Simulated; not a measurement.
# Data sheet: TbN (DFT)

TbN:
```
TbN
1.0
    0.00000     2.44798     2.44798
    2.44798     0.00000     2.44798
    2.44798     2.44798     0.00000
Tb N
1 1
Direct
  0.50000   0.50000   0.50000
  0.00000   0.00000   0.00000
```
The run is spin-polarised; directions of the spins, atom by atom: ↑ 0.

Space group Fm-3m (No. 225), rock salt; conventional cell a = b = c = 4.896 Å, α = β = γ = 90.00°.

Method: the unnamed program at the r²SCAN level (PAW). Structure relaxed to zero pressure with the same functional. Other levels are named where they apply.

### Cell and energy

```
Quantity              Value
---------------  ----------
Volume per atom    14.67 Å³
Density          9.79 g/cm³
```

### Electronic structure

```
Property                                                                     Value
------------------------------------  --------------------------------------------
Electronic character                                             metallic (no gap)
Density of states at the Fermi level  0.97 states/eV per atom (mean over ±0.08 eV)
```

### Magnetism

```
Property                   Value
--------------  ----------------
Magnetic order     ferromagnetic
Net moment      3.03 μB per atom
```

Measured values beside these (the calculation is for a static lattice, so differences also hold thermal and zero-point effects unless the basis says static lattice):

| quantity | measured | r²SCAN | basis and source |
|---|---|---|---|
| a (Å) | 4.922 | 4.896 | temperature not stated; as given in F. Natali, B.J. Ruck, N.O.V. Plank et al., Progress in Materials Science (2013), arXiv:1208.2410 |

The workflow started from a Materials Project entry (that database holds measured and hypothetical structures alike); the Crystallography Open Database files this formula in space group No. 225, but the cells were not matched. Its standing as an ambient phase is unchecked. Symmetry was held in the r²SCAN relaxation; its stability against distortions is not shown here. Magnetic state: ferromagnetic, chosen from 3 collinear starts compared on coarse meshes (ties went to the first, and starts can fall back to one state), not a proven ground state. The 4f shell is in the valence, and the state reached may lie above the lowest one. Other orbital occupations within this spin state were not tried. No Hubbard U is applied. Spin–orbit coupling is left out wherever it is not named.

Potentials: the later of the program's two PAW sets.
